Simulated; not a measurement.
With plane-wave PAW r²SCAN, YN in the rock salt structure (Fm-3m) relaxes to a = 4.896 Å. Y has 6 nearest neighbours from 2.45 Å (octahedral); N has 6 nearest neighbours from 2.45 Å (octahedral). Against the elements it lies at -1.97 eV/atom, with no fitted shifts.

It is gapped at this level: 0.58 eV (indirect). The valence maximum lies at Γ and the conduction minimum at X (3 equivalent valleys). HSE06 on the same cell gives 1.10 eV. Gap from r²SCAN with spin–orbit coupling: 0.56 eV. The electron mass is 0.15, 0.15, 1.3 mₑ (principal values).

An equation-of-state fit gives a bulk modulus of 169 GPa. Bader charges are Y +1.97, N -1.97 e.

Measured, for comparison: a (Å) 4.877 [temperature not stated; as given in G. Soto, M.G. Moreno-Armenta, A. Reyes-Serrato, Computational Materials Science (2007), arXiv:cond-mat/0703568] against 4.896; ΔH_f (eV/atom) -1.55 [room temperature; 298 K; as given in Rico Friedrich, Stefano Curtarolo, The Journal of Chemical Physics (2024), arXiv:2310.18187] against -1.97. The calculation is for a static lattice.

The r²SCAN relaxation kept the symmetry of its start. The run is not spin-polarised. The references are the lowest solids computed at this level, not always the standard phases (solids in place of the gases). Spin–orbit coupling is left out wherever it is not named.

Potentials: the later of the program's two PAW sets.
